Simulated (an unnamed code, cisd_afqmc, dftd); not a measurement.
Species: CS₂, charge 0, singlet. CS2 (SMILES S=C=S).
B3LYP-D3(BJ)/def2-TZVP minimum from the unnamed code:
```xyz
3

S      0.0000     0.0000    -1.5527
C      0.0000     0.0000     0.0000
S      0.0000     0.0000     1.5527
```

Quantity: enthalpy of formation at 298 K (by atomisation, with harmonic B3LYP-D3(BJ) thermal terms and the atoms' measured values of the G2/97 table; no spin-orbit terms), in kJ/mol. Radicals and triplets start from unrestricted determinants; spin-orbit coupling is neglected. Correlated methods leave the cores frozen. Rows without X2C or -DK are non-relativistic. The Monte Carlo rows (phaseless AFQMC, CISD trial, step 0.005/hartree) carry one-sigma bars that omit the constraint's bias. Outlying blocks are dropped, and bars are widened where a walk drifts. Over all cases where full CI ran beside it in this data, AFQMC minus full CI had a median of +0.1 mEh and passed +0.4 mEh in a tenth of the cases. CBS(X,Y): correlation extrapolated as X^-3, Hartree-Fock from the larger set (Q,5: extrapolated as (X+1)exp(-9√X)). A bracket is a step between two methods taken in the basis named. The functionals are non-relativistic, so their misses hold any scalar relativity. Double hybrids freeze cores in their MP2 part. '+ core + X2C': CCSD(T) terms for core correlation (cc-pwCVTZ, 1s frozen past Ne) and scalar relativity (cc-pVTZ-DK).

Measured: 28.0 kcal/mol, 117.2 kJ/mol (G2/97 table in ASE (Curtiss et al.)); atomic spin-orbit terms, which the calculations lack, would raise the computed values.

```json
[
 {"level": "PBE-D3(BJ)/def2-TZVPD", "program": "unnamed code + dftd3", "enthalpy of formation at 298 K (kJ/mol)": "10.8", "error against that value": "-106.4"},
 {"level": "PBE-D4/def2-TZVPD", "program": "unnamed code + dftd4", "enthalpy of formation at 298 K (kJ/mol)": "10.3", "error against that value": "-106.9"},
 {"level": "r2SCAN/def2-TZVPD", "program": "unnamed code", "enthalpy of formation at 298 K (kJ/mol)": "71.6", "error against that value": "-45.6"},
 {"level": "B3LYP-D4/def2-TZVPD", "program": "unnamed code + dftd4", "enthalpy of formation at 298 K (kJ/mol)": "108.4", "error against that value": "-8.8"},
 {"level": "PBE0-D3(BJ)/def2-TZVPD", "program": "unnamed code + dftd3", "enthalpy of formation at 298 K (kJ/mol)": "84.8", "error against that value": "-32.4"},
 {"level": "wB97M-V/def2-TZVPD", "program": "unnamed code", "enthalpy of formation at 298 K (kJ/mol)": "104.1", "error against that value": "-13.1"},
 {"level": "B2PLYP/def2-TZVPD", "program": "unnamed code", "enthalpy of formation at 298 K (kJ/mol)": "112.0", "error against that value": "-5.2"},
 {"level": "B2GP-PLYP-D3(BJ)/def2-TZVPD", "program": "unnamed code + dftd3", "enthalpy of formation at 298 K (kJ/mol)": "114.1", "error against that value": "-3.1"},
 {"level": "B2GP-PLYP/def2-TZVPD", "program": "unnamed code", "enthalpy of formation at 298 K (kJ/mol)": "121.0", "error against that value": "3.8"},
 {"level": "MP2/cc-pV(D+d)Z", "program": "unnamed code", "enthalpy of formation at 298 K (kJ/mol)": "155.6", "error against that value": "38.4"},
 {"level": "MP2/cc-pV(T+d)Z", "program": "unnamed code", "enthalpy of formation at 298 K (kJ/mol)": "84.2", "error against that value": "-33.0"},
 {"level": "CCSDT(Q)/cc-pV(D+d)Z", "program": "unnamed code", "enthalpy of formation at 298 K (kJ/mol)": "225.2", "error against that value": "108.0"},
 {"level": "AFQMC/CISD/cc-pV(T+d)Z", "program": "cisd_afqmc", "enthalpy of formation at 298 K (kJ/mol)": "161.0 ± 2.7", "error against that value": "43.8"},
 {"level": "CCSD(T)/CBS(cc-pV(Q+d)Z,cc-pV(5+d)Z) + [CCSDT(Q) - CCSD(T)]/cc-pV(D+d)Z + core + X2C", "program": "unnamed code", "enthalpy of formation at 298 K (kJ/mol)": "103.7", "error against that value": "-13.5"},
 {"level": "CCSD(T)/CBS(cc-pV(Q+d)Z,cc-pV(5+d)Z) + [CCSDT(Q) - CCSD(T)]/cc-pV(T+d)Z + core + X2C", "program": "unnamed code", "enthalpy of formation at 298 K (kJ/mol)": "104.9", "error against that value": "-12.3"}
]
```

The highest level lies far from the tabulated value, which was not checked at its source: the missing atomic spin-orbit terms account for part of the gap, and other missing terms or a fault of the table are possible.
